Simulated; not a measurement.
# PH4− (triplet): PBE, BLYP, r2SCAN, PBE0, B3LYP over vertical spin and charge gaps and displaced geometries, aug-cc-pVDZ, part 2 of 3

Gaussian basis; aug-cc-pVDZ, all electrons in the functionals. The steps go on from the part before.

## 17. r2SCAN, displaced geometry v1

File in.yaml:

```yaml
crystal:
  periodic: [false, false, false]
  atoms:
    - {symbol: P, position_ang: [0.044714, -0.000113, 0.004732]}
    - {symbol: H, position_ang: [0.184584, -0.016255, -1.511161]}
    - {symbol: H, position_ang: [-0.771618, 1.212447, -0.049034]}
    - {symbol: H, position_ang: [-0.874395, -1.189151, -0.019232]}
    - {symbol: H, position_ang: [0.087386, -0.003580, 1.434019]}
basis:
  gaussian: {orbitals: aug-cc-pVDZ}
total_charge: -1
magnetization: {spin_polarized: true, initial_magnetization: 2}
hamiltonian: {xc: {name: r2SCAN}}
output: {forces: true}
```

Command:

```sh
> dft run in.yaml --threads 1 --pin off --events-out ev --progress --plain --max-ram 2393MiB
```

Log:

```text
Functional definition: r2SCAN
  name "r2SCAN"
  cite "Furness, Kaplan, Ning, Perdew & Sun, J. Phys. Chem. Lett. 11, 8208 (2020) doi:10.1021/acs.jpclett.0c02405"
  cite "Furness, Kaplan, Ning, Perdew & Sun, J. Phys. Chem. Lett. 11, 9248 (2020) doi:10.1021/acs.jpclett.0c03077"
  parent r2scan
  parameter k0 = 0.174
  parameter k1 = 0.065
  parameter a1 = 4.9479
  exchange = r2scan_x(k0 = k0, k1 = k1, a1 = a1)
  correlation = r2scan_c
594 factors; their error is unknown
mean field evaluation 1: about -9349.1257 eV, gradient 9.6e0 eV
mean field evaluation 2: about -9349.0765 eV, gradient 1.1e1 eV
mean field evaluation 4: about -9349.8885 eV, gradient 3.5e-1 eV
mean field evaluation 8: about -9349.8807 eV, gradient 7.6e-2 eV
mean field evaluation 16: about -9349.8807 eV, gradient 6.8e-5 eV
mean field evaluation 32: about -9349.7821 eV, gradient 1.4e0 eV
mean field -9349.88074948 eV, -343.6017799666 hartree, gradient 3.2e-5 eV, S^2 2.007894; 6 other end points of the search recorded, 0 dependent functions left out
the calculation of the forces begins
reference -9349.88077660 eV, -343.6017809634 hartree; 11, 9 occupied and 52, 54 virtual orbitals, 594 factors
Total energy: -9349.88077660 eV, -343.6017809634 hartree
Atom 0 at     0.044714    -0.000113     0.004732 Å, force    -0.615206    -0.351658    -1.092355 eV/Å
Atom 1 at     0.184584    -0.016255    -1.511161 Å, force     0.126792    -0.034378    -0.391778 eV/Å
Atom 2 at    -0.771618     1.212447    -0.049034 Å, force     0.026038    -0.285576     0.050395 eV/Å
Atom 3 at    -0.874395    -1.189151    -0.019232 Å, force     0.333745     0.649556    -0.017684 eV/Å
Atom 4 at     0.087386    -0.003580     1.434019 Å, force     0.128631     0.022056     1.451422 eV/Å
Dipole moment:     0.365688     0.017466    -0.014479 e Å
```

Run time: 6.5 s. Hardware: 1 thread of Arm Neoverse V1, shared host.

From the report: ⟨S²⟩ of the determinant 2.008 (pure triplet: 2.00).

From charge -1, triplet: +9.0 kJ/mol.

## 18. r2SCAN, displaced geometry v2

File in.yaml:

```yaml
crystal:
  periodic: [false, false, false]
  atoms:
    - {symbol: P, position_ang: [0.052174, 0.005570, 0.001285]}
    - {symbol: H, position_ang: [0.028003, 0.013944, -1.491861]}
    - {symbol: H, position_ang: [-0.899543, 1.150912, 0.004698]}
    - {symbol: H, position_ang: [-0.816434, -1.243141, 0.022912]}
    - {symbol: H, position_ang: [0.084673, -0.092883, 1.424769]}
basis:
  gaussian: {orbitals: aug-cc-pVDZ}
total_charge: -1
magnetization: {spin_polarized: true, initial_magnetization: 2}
hamiltonian: {xc: {name: r2SCAN}}
output: {forces: true}
```

Same command.

Log:

```text
Functional definition: r2SCAN
  name "r2SCAN"
  cite "Furness, Kaplan, Ning, Perdew & Sun, J. Phys. Chem. Lett. 11, 8208 (2020) doi:10.1021/acs.jpclett.0c02405"
  cite "Furness, Kaplan, Ning, Perdew & Sun, J. Phys. Chem. Lett. 11, 9248 (2020) doi:10.1021/acs.jpclett.0c03077"
  parent r2scan
  parameter k0 = 0.174
  parameter k1 = 0.065
  parameter a1 = 4.9479
  exchange = r2scan_x(k0 = k0, k1 = k1, a1 = a1)
  correlation = r2scan_c
594 factors; their error is unknown
mean field evaluation 1: about -9349.0005 eV, gradient 9.9e0 eV
mean field evaluation 2: about -9348.8384 eV, gradient 1.2e1 eV
mean field evaluation 4: about -9349.8037 eV, gradient 3.8e-1 eV
mean field evaluation 8: about -9349.7956 eV, gradient 8.5e-2 eV
mean field evaluation 16: about -9349.7957 eV, gradient 5.4e-5 eV
mean field evaluation 32: about -9349.2154 eV, gradient 1.9e-1 eV
mean field -9349.79571823 eV, -343.5986551258 hartree, gradient 2.6e-5 eV, S^2 2.008189; 4 other end points of the search recorded, 0 dependent functions left out
the calculation of the forces begins
reference -9349.79574616 eV, -343.5986561520 hartree; 11, 9 occupied and 52, 54 virtual orbitals, 594 factors
Total energy: -9349.79574616 eV, -343.5986561520 hartree
Atom 0 at     0.052174     0.005570     0.001285 Å, force    -1.360442    -0.336827    -0.815294 eV/Å
Atom 1 at     0.028003     0.013944    -1.491861 Å, force     0.262472    -0.017669    -0.775466 eV/Å
Atom 2 at    -0.899543     1.150912     0.004698 Å, force     0.359156    -0.559553     0.155881 eV/Å
Atom 3 at    -0.816434    -1.243141     0.022912 Å, force     0.408657     0.767849    -0.189884 eV/Å
Atom 4 at     0.084673    -0.092883     1.424769 Å, force     0.330156     0.146200     1.624763 eV/Å
Dipole moment:     0.383840     0.035221    -0.026120 e Å
```

It took 6.5 s on 1 thread of Arm Neoverse V1, shared host.

From the report: ⟨S²⟩ of the determinant 2.008 (pure triplet: 2.00).

From charge -1, triplet: +17.2 kJ/mol.

## 19. PBE0, charge -1, triplet

File in.yaml:

```yaml
crystal:
  periodic: [false, false, false]
  atoms:
    - {symbol: P, position_ang: [0.041622, 0.000000, 0.000000]}
    - {symbol: H, position_ang: [0.182325, 0.000000, -1.504740]}
    - {symbol: H, position_ang: [-0.821841, 1.169392, 0.000000]}
    - {symbol: H, position_ang: [-0.821841, -1.169392, 0.000000]}
    - {symbol: H, position_ang: [0.182325, 0.000000, 1.504740]}
basis:
  gaussian: {orbitals: aug-cc-pVDZ}
total_charge: -1
magnetization: {spin_polarized: true, initial_magnetization: 2}
hamiltonian: {xc: {name: PBE0}}
output: {orbitals: {seedname: orbitals}}
```

Same command.

Log, shortened:

```text
Functional definition: PBE0
  name "PBE0"
  cite "Adamo & Barone, J. Chem. Phys. 110, 6158 (1999) doi:10.1063/1.478522"
  cite "Perdew, Burke & Ernzerhof, Phys. Rev. Lett. 77, 3865 (1996) doi:10.1103/PhysRevLett.77.3865"
  parent pbe
[...]
621 factors; their error is unknown
[...]
mean field -9347.14061899 eV, -343.5010820285 hartree, gradient 1.9e-5 eV, S^2 2.007404; 11 other end points of the search recorded, 0 dependent functions left out
reference -9347.14064483 eV, -343.5010829781 hartree; 11, 9 occupied and 52, 54 virtual orbitals, 621 factors
Total energy: -9347.14064483 eV, -343.5010829781 hartree
```

It took 7.5 s on 1 thread of Arm Neoverse V1, shared host.

From the report: ⟨S²⟩ of the determinant 2.007 (pure triplet: 2.00).

## 20. PBE0, charge -1, singlet

Changes to in.yaml since step 19:

```diff
@@ -11,4 +11,4 @@
 total_charge: -1
-magnetization: {spin_polarized: true, initial_magnetization: 2}
+magnetization: {spin_polarized: true, initial_magnetization: 0}
 hamiltonian: {xc: {name: PBE0}}
-output: {orbitals: {seedname: orbitals}}
+output: {forces: true, orbitals: {seedname: orbitals}}
```

Launched as before.

Log, shortened:

```text
Functional definition: PBE0
  name "PBE0"
  cite "Adamo & Barone, J. Chem. Phys. 110, 6158 (1999) doi:10.1063/1.478522"
  cite "Perdew, Burke & Ernzerhof, Phys. Rev. Lett. 77, 3865 (1996) doi:10.1103/PhysRevLett.77.3865"
  parent pbe
[...]
612 factors; integrals over basis functions are off by at most 1.1e-3 eV
[...]
Atom 1 at     0.182325     0.000000    -1.504740 Å, force    -0.791952    -0.000000    -2.004262 eV/Å
Atom 2 at    -0.821841     1.169392     0.000000 Å, force     0.336702    -0.557254     0.000000 eV/Å
Atom 3 at    -0.821841    -1.169392     0.000000 Å, force     0.336702     0.557254    -0.000000 eV/Å
Atom 4 at     0.182325     0.000000     1.504740 Å, force    -0.791952    -0.000000     2.004262 eV/Å
Dipole moment:     0.067588     0.000000    -0.000000 e Å
```

Wall time 5.5 s (1 thread of Arm Neoverse V1, shared host).

From the report: ⟨S²⟩ of the determinant 0.000 (pure singlet: 0.00).

From charge -1, triplet: -40.6 kJ/mol.

## 21. PBE0, charge -1, quintet

Changes to in.yaml since step 20:

```diff
@@ -11,3 +11,3 @@
 total_charge: -1
-magnetization: {spin_polarized: true, initial_magnetization: 0}
+magnetization: {spin_polarized: true, initial_magnetization: 4}
 hamiltonian: {xc: {name: PBE0}}
```

Launched as before.

Log:

```text
Functional definition: PBE0
  name "PBE0"
  cite "Adamo & Barone, J. Chem. Phys. 110, 6158 (1999) doi:10.1063/1.478522"
  cite "Perdew, Burke & Ernzerhof, Phys. Rev. Lett. 77, 3865 (1996) doi:10.1103/PhysRevLett.77.3865"
  parent pbe
  parameter a = 0.25
  parameter kappa = 0.804
  parameter beta = 0.06672455060314922
  exchange = (1 - a)*pbe_x(kappa = kappa, mu = beta*pi^2/3) + a*exact_x
  correlation = pbe_c(beta = beta)
612 factors; integrals over basis functions are off by at most 1.1e-3 eV
mean field evaluation 1: about -9337.2796 eV, gradient 1.6e1 eV
mean field evaluation 2: about -9335.9047 eV, gradient 2.2e1 eV
mean field evaluation 4: about -9340.3317 eV, gradient 8.0e-1 eV
mean field evaluation 8: about -9340.3716 eV, gradient 3.7e-2 eV
mean field evaluation 16: about -9340.3717 eV, gradient 8.5e-4 eV
mean field evaluation 32: about -9339.9525 eV, gradient 2.5e-4 eV
mean field evaluation 64: about -9339.5914 eV, gradient 3.2e-2 eV
mean field evaluation 96: about -9339.5134 eV, gradient 2.7e-1 eV
mean field evaluation 128: about -9340.1588 eV, gradient 1.2e0 eV
a density is far from that of the atoms, so the factors are made again for it
623 factors; integrals over basis functions are off by at most 1.1e-3 eV
mean field -9340.37167261 eV, -343.2523278371 hartree, gradient 6.1e-6 eV, S^2 6.010355; 0 other end points of the search recorded, 0 dependent functions left out
the calculation of the forces begins
reference -9340.37169901 eV, -343.2523288073 hartree; 12, 8 occupied and 51, 55 virtual orbitals, 623 factors
Total energy: -9340.37169901 eV, -343.2523288073 hartree
Atom 0 at     0.041622     0.000000     0.000000 Å, force     4.634612    -0.000000     0.000000 eV/Å
Atom 1 at     0.182325     0.000000    -1.504740 Å, force    -1.057858    -0.000000    -0.972837 eV/Å
Atom 2 at    -0.821841     1.169392     0.000000 Å, force    -1.259448     2.190961    -0.000000 eV/Å
Atom 3 at    -0.821841    -1.169392     0.000000 Å, force    -1.259448    -2.190961    -0.000000 eV/Å
Atom 4 at     0.182325     0.000000     1.504740 Å, force    -1.057858    -0.000000     0.972837 eV/Å
Dipole moment:     0.677989    -0.000000    -0.000000 e Å
```

Wall time 14 s (1 thread of Arm Neoverse V1, shared host).

From the report: ⟨S²⟩ of the determinant 6.010 (pure quintet: 6.00).

From charge -1, triplet: +653.1 kJ/mol.

## 22. PBE0, charge 0, doublet

Changes to in.yaml since step 21:

```diff
@@ -10,5 +10,4 @@
   gaussian: {orbitals: aug-cc-pVDZ}
-total_charge: -1
-magnetization: {spin_polarized: true, initial_magnetization: 4}
+magnetization: {spin_polarized: true, initial_magnetization: 1}
 hamiltonian: {xc: {name: PBE0}}
-output: {forces: true, orbitals: {seedname: orbitals}}
+output: {orbitals: {seedname: orbitals}}
```

Launched as before.

Log, shortened:

```text
Functional definition: PBE0
  name "PBE0"
  cite "Adamo & Barone, J. Chem. Phys. 110, 6158 (1999) doi:10.1063/1.478522"
  cite "Perdew, Burke & Ernzerhof, Phys. Rev. Lett. 77, 3865 (1996) doi:10.1103/PhysRevLett.77.3865"
  parent pbe
[...]
621 factors; their error is unknown
[...]
mean field -9347.59774416 eV, -343.5178810684 hartree, gradient 2.4e-5 eV, S^2 0.758467; 0 other end points of the search recorded, 0 dependent functions left out
reference -9347.59780805 eV, -343.5178834165 hartree; 10, 9 occupied and 53, 54 virtual orbitals, 621 factors
Total energy: -9347.59780805 eV, -343.5178834165 hartree
```

Wall time 1.3 s (1 thread of Arm Neoverse V1, shared host).

From the report: ⟨S²⟩ of the determinant 0.758 (pure doublet: 0.75).

From charge -1, triplet: -44.1 kJ/mol.

## 23. PBE0, charge 0, quartet

Changes to in.yaml since step 22:

```diff
@@ -10,3 +10,3 @@
   gaussian: {orbitals: aug-cc-pVDZ}
-magnetization: {spin_polarized: true, initial_magnetization: 1}
+magnetization: {spin_polarized: true, initial_magnetization: 3}
 hamiltonian: {xc: {name: PBE0}}
```

Launched as before.

Log, shortened:

```text
Functional definition: PBE0
  name "PBE0"
  cite "Adamo & Barone, J. Chem. Phys. 110, 6158 (1999) doi:10.1063/1.478522"
  cite "Perdew, Burke & Ernzerhof, Phys. Rev. Lett. 77, 3865 (1996) doi:10.1103/PhysRevLett.77.3865"
  parent pbe
[...]
621 factors; their error is unknown
[...]
mean field -9340.54503036 eV, -343.2586986168 hartree, gradient 1.5e-5 eV, S^2 3.760944; 7 other end points of the search recorded, 0 dependent functions left out
reference -9340.54506772 eV, -343.2586999900 hartree; 11, 8 occupied and 52, 55 virtual orbitals, 621 factors
Total energy: -9340.54506772 eV, -343.2586999900 hartree
```

It took 7 s on 1 thread of Arm Neoverse V1, shared host.

From the report: ⟨S²⟩ of the determinant 3.761 (pure quartet: 3.75).

From charge -1, triplet: +636.4 kJ/mol.

The fields below are evaluated on a grid from the run's orbitals.

Frontier orbitals at PBE0/aug-cc-pVDZ (alpha spin), with the share of their density that lies nearest to each atom:

```csv
orbital,energy (eV),lies on
HOMO-1,-6.84,"P1 32 %; H2, H5 about 31 % each"
HOMO,-2.80,"H4 39 %; P1 24 %; H2, H3, H5 about 12 % each"
LUMO,-1.07,"H3 37 %; P1 26 %; H2, H4, H5 about 12 % each"
```

ELF in a plane through or near 3 of the atoms.

Values, 10 rows by 14 columns:
```
0.00 0.00 0.00 0.00 0.00 0.00 0.00 0.00 0.00 0.00 0.00 0.00 0.00 0.00
0.00 0.00 0.00 0.00 0.02 0.05 0.09 0.10 0.07 0.03 0.01 0.00 0.00 0.00
0.00 0.00 0.00 0.02 0.06 0.12 0.18 0.22 0.15 0.09 0.04 0.01 0.00 0.00
0.00 0.00 0.04 0.09 0.08 0.13 0.57 0.73 0.32 0.08 0.09 0.07 0.01 0.00
0.00 0.02 0.21 0.74 0.90 0.59 0.45 0.38 0.51 0.78 0.91 0.42 0.09 0.00
0.00 0.03 0.37 0.97 1.00 0.92 0.27 0.78 0.56 0.98 0.99 0.77 0.13 0.00
0.00 0.01 0.09 0.44 0.59 0.36 0.69 0.77 0.50 0.43 0.66 0.22 0.03 0.00
0.00 0.00 0.00 0.01 0.01 0.02 0.14 0.21 0.06 0.01 0.01 0.00 0.00 0.00
0.00 0.00 0.00 0.00 0.01 0.02 0.06 0.07 0.04 0.01 0.00 0.00 0.00 0.00
0.00 0.00 0.00 0.00 0.00 0.01 0.03 0.04 0.02 0.00 0.00 0.00 0.00 0.00
```
The map spans 8.2 Å across and 7.5 Å up, centred on the molecule. Atoms in the plane (x, y in Å): P1 (0.0, 0.0), H2 (-1.5, 0.0), H5 (1.5, 0.0).

log10 of the density (e/Å³) in the same plane.

Ten even steps from ' ' (-4.0) to '@' (1.5):
```
                ........................                
            ..........::::::::::::..........            
          ........::::::::::::::::::::........          
        ......::::::----------------::::::......        
      ....::::::------============------::::::....      
    ....::::::------======++++======------::::......    
  ....::::::----======++++****++++======----::::::....  
  ....::----====++++++************++++++====----::....  
  ..::::----==++**********####**********++==----::::....
....::::--==++**########%%@@@@##########**++==--::::....
....::::--==++**########%%@@@@##########**++==--::::....
  ..::::----==++**********####**********++==----::::..  
  ....::::--====++++++************++++++====--::::....  
    ....::::------====++++++++++++====------::::....    
      ......::::::----============----::::::......      
        ......::::::------====------::::::......        
          ......::::::::--------::::::::......          
              ......::::::::::::::::......              
              ........::::::::::::........              
                  ....................                  
```
The map spans 8.2 Å across and 7.5 Å up, centred on the molecule. Atoms in the plane (x, y in Å): P1 (0.0, 0.0), H2 (-1.5, 0.0), H5 (1.5, 0.0).

On the surface of density 0.002 e/bohr³ the electrostatic potential runs from -0.70 to 1.97 V.

The spin density lies nearest to P1 29 %; H4 24 %; H2, H5 about 19 % each; H3 9 %.

## 24. PBE0, displaced geometry v1

File in.yaml:

```yaml
crystal:
  periodic: [false, false, false]
  atoms:
    - {symbol: P, position_ang: [0.044714, -0.000113, 0.004732]}
    - {symbol: H, position_ang: [0.184584, -0.016255, -1.511161]}
    - {symbol: H, position_ang: [-0.771618, 1.212447, -0.049034]}
    - {symbol: H, position_ang: [-0.874395, -1.189151, -0.019232]}
    - {symbol: H, position_ang: [0.087386, -0.003580, 1.434019]}
basis:
  gaussian: {orbitals: aug-cc-pVDZ}
total_charge: -1
magnetization: {spin_polarized: true, initial_magnetization: 2}
hamiltonian: {xc: {name: PBE0}}
output: {forces: true, orbitals: {seedname: orbitals}}
```

The command is unchanged.

Log:

```text
Functional definition: PBE0
  name "PBE0"
  cite "Adamo & Barone, J. Chem. Phys. 110, 6158 (1999) doi:10.1063/1.478522"
  cite "Perdew, Burke & Ernzerhof, Phys. Rev. Lett. 77, 3865 (1996) doi:10.1103/PhysRevLett.77.3865"
  parent pbe
  parameter a = 0.25
  parameter kappa = 0.804
  parameter beta = 0.06672455060314922
  exchange = (1 - a)*pbe_x(kappa = kappa, mu = beta*pi^2/3) + a*exact_x
  correlation = pbe_c(beta = beta)
613 factors; integrals over basis functions are off by at most 1.1e-3 eV
mean field evaluation 1: about -9346.2534 eV, gradient 9.9e0 eV
mean field evaluation 2: about -9346.4169 eV, gradient 9.4e0 eV
mean field evaluation 4: about -9347.0084 eV, gradient 5.8e-1 eV
mean field evaluation 8: about -9347.0415 eV, gradient 8.5e-2 eV
mean field evaluation 16: about -9347.0417 eV, gradient 7.4e-4 eV
mean field evaluation 32: about -9346.5961 eV, gradient 2.0e0 eV
a density is far from that of the atoms, so the factors are made again for it
619 factors; integrals over basis functions are off by at most 1.1e-3 eV
mean field -9347.04172440 eV, -343.4974477193 hartree, gradient 1.8e-5 eV, S^2 2.007003; 0 other end points of the search recorded, 0 dependent functions left out
the calculation of the forces begins
reference -9347.04174970 eV, -343.4974486490 hartree; 11, 9 occupied and 52, 54 virtual orbitals, 619 factors
Total energy: -9347.04174970 eV, -343.4974486490 hartree
Atom 0 at     0.044714    -0.000113     0.004732 Å, force    -0.738833    -0.400903    -1.107310 eV/Å
Atom 1 at     0.184584    -0.016255    -1.511161 Å, force     0.133394    -0.035605    -0.333993 eV/Å
Atom 2 at    -0.771618     1.212447    -0.049034 Å, force     0.053140    -0.376054     0.050822 eV/Å
Atom 3 at    -0.874395    -1.189151    -0.019232 Å, force     0.408501     0.790843    -0.020316 eV/Å
Atom 4 at     0.087386    -0.003580     1.434019 Å, force     0.143798     0.021718     1.410797 eV/Å
Dipole moment:     0.396954     0.002752    -0.045773 e Å
```

Wall time 5.5 s (1 thread of Arm Neoverse V1, shared host).

From the report: ⟨S²⟩ of the determinant 2.007 (pure triplet: 2.00).

From charge -1, triplet: +9.5 kJ/mol.

## 25. PBE0, displaced geometry v2

File in.yaml:

```yaml
crystal:
  periodic: [false, false, false]
  atoms:
    - {symbol: P, position_ang: [0.052174, 0.005570, 0.001285]}
    - {symbol: H, position_ang: [0.028003, 0.013944, -1.491861]}
    - {symbol: H, position_ang: [-0.899543, 1.150912, 0.004698]}
    - {symbol: H, position_ang: [-0.816434, -1.243141, 0.022912]}
    - {symbol: H, position_ang: [0.084673, -0.092883, 1.424769]}
basis:
  gaussian: {orbitals: aug-cc-pVDZ}
total_charge: -1
magnetization: {spin_polarized: true, initial_magnetization: 2}
hamiltonian: {xc: {name: PBE0}}
output: {forces: true, orbitals: {seedname: orbitals}}
```

Same command.

Log:

```text
Functional definition: PBE0
  name "PBE0"
  cite "Adamo & Barone, J. Chem. Phys. 110, 6158 (1999) doi:10.1063/1.478522"
  cite "Perdew, Burke & Ernzerhof, Phys. Rev. Lett. 77, 3865 (1996) doi:10.1103/PhysRevLett.77.3865"
  parent pbe
  parameter a = 0.25
  parameter kappa = 0.804
  parameter beta = 0.06672455060314922
  exchange = (1 - a)*pbe_x(kappa = kappa, mu = beta*pi^2/3) + a*exact_x
  correlation = pbe_c(beta = beta)
614 factors; integrals over basis functions are off by at most 1.1e-3 eV
mean field evaluation 1: about -9346.1506 eV, gradient 1.0e1 eV
mean field evaluation 2: about -9346.2885 eV, gradient 9.7e0 eV
mean field evaluation 4: about -9346.9180 eV, gradient 6.1e-1 eV
mean field evaluation 8: about -9346.9507 eV, gradient 8.4e-2 eV
mean field evaluation 16: about -9346.9509 eV, gradient 6.2e-4 eV
mean field evaluation 32: about -9346.5126 eV, gradient 2.1e0 eV
a density is far from that of the atoms, so the factors are made again for it
621 factors; integrals over basis functions are off by at most 1.1e-3 eV
mean field -9346.95085608 eV, -343.4941083701 hartree, gradient 1.7e-5 eV, S^2 2.007340; 0 other end points of the search recorded, 0 dependent functions left out
the calculation of the forces begins
reference -9346.95088083 eV, -343.4941092795 hartree; 11, 9 occupied and 52, 54 virtual orbitals, 621 factors
Total energy: -9346.95088083 eV, -343.4941092795 hartree
Atom 0 at     0.052174     0.005570     0.001285 Å, force    -1.534057    -0.397985    -0.822571 eV/Å
Atom 1 at     0.028003     0.013944    -1.491861 Å, force     0.290517    -0.016533    -0.718754 eV/Å
Atom 2 at    -0.899543     1.150912     0.004698 Å, force     0.405636    -0.645442     0.157191 eV/Å
Atom 3 at    -0.816434    -1.243141     0.022912 Å, force     0.477046     0.902579    -0.198464 eV/Å
Atom 4 at     0.084673    -0.092883     1.424769 Å, force     0.360858     0.157381     1.582599 eV/Å
Dipole moment:     0.411348     0.019923    -0.050826 e Å
```

It took 5.5 s on 1 thread of Arm Neoverse V1, shared host.

From the report: ⟨S²⟩ of the determinant 2.007 (pure triplet: 2.00).

From charge -1, triplet: +18.3 kJ/mol.

## 26. B3LYP, charge -1, triplet

File in.yaml:

```yaml
crystal:
  periodic: [false, false, false]
  atoms:
    - {symbol: P, position_ang: [0.041622, 0.000000, 0.000000]}
    - {symbol: H, position_ang: [0.182325, 0.000000, -1.504740]}
    - {symbol: H, position_ang: [-0.821841, 1.169392, 0.000000]}
    - {symbol: H, position_ang: [-0.821841, -1.169392, 0.000000]}
    - {symbol: H, position_ang: [0.182325, 0.000000, 1.504740]}
basis:
  gaussian: {orbitals: aug-cc-pVDZ}
total_charge: -1
magnetization: {spin_polarized: true, initial_magnetization: 2}
hamiltonian: {xc: {name: B3LYP}}
```

Launched as before.

Log, shortened:

```text
Functional definition: B3LYP
  name "B3LYP"
  cite "Stephens, Devlin, Chabalowski & Frisch, J. Phys. Chem. 98, 11623 (1994) doi:10.1021/j100096a001"
  cite "Becke, Phys. Rev. A 38, 3098 (1988) doi:10.1103/PhysRevA.38.3098"
  cite "Lee, Yang & Parr, Phys. Rev. B 37, 785 (1988) doi:10.1103/PhysRevB.37.785"
  cite "Vosko, Wilk & Nusair, Can. J. Phys. 58, 1200 (1980) doi:10.1139/p80-159"
[...]
604 factors; their error is unknown
[...]
mean field -9351.48684163 eV, -343.6608027645 hartree, gradient 1.1e-5 eV, S^2 2.005704; 8 other end points of the search recorded, 0 dependent functions left out
reference -9351.48701599 eV, -343.6608091721 hartree; 11, 9 occupied and 52, 54 virtual orbitals, 604 factors
Total energy: -9351.48701599 eV, -343.6608091721 hartree
```

Wall time 7.5 s (1 thread of Arm Neoverse V1, shared host).

From the report: ⟨S²⟩ of the determinant 2.006 (pure triplet: 2.00).

(Continued in part 3 of 3.)
